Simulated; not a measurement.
Superlattices of relaxed bulk HfO2 (Fm-3m, not its usual structure, 11.04 Å³/atom, gap on the mesh 3.75 eV) and PbO2 in the same structure; m/n counts planes of the exchanged element, first for HfO2. Cell and atoms are relaxed, and the formation energy counts from both relaxed end members.

Computed with an electronic-structure code, DFT PBE, scalar-relativistic, plane waves, PAW.

Cutoff 420 eV, Gaussian smearing of 0.10 eV, energies at zero smearing, symmetry of each start kept, no spin polarisation.

```csv
start,atoms,k mesh,formation energy (meV/atom),volume (Å³/atom),gap on the mesh (eV)
3/3 along [111],18,12×12×2,4.9,12.38,0
3/1 along [001],12,10×10×4,30.2,11.50,0.45
1/3 along [001],12,10×10×4,34.0,12.58,0
1/2 along [110],9,10×10×10,40.1,12.40,0
```

Spin-orbit coupling is left out, which matters for the bands of heavy elements.

Small energy differences in metals hang on the k mesh (about 10 mJ/m² or 1 to 2 meV/atom on the mesh of the relaxation).

Cost: 4 runs of about 50 core-minutes in all, on Intel Xeon Platinum 8259CL (Skylake/Cascade Lake) (shared hosts).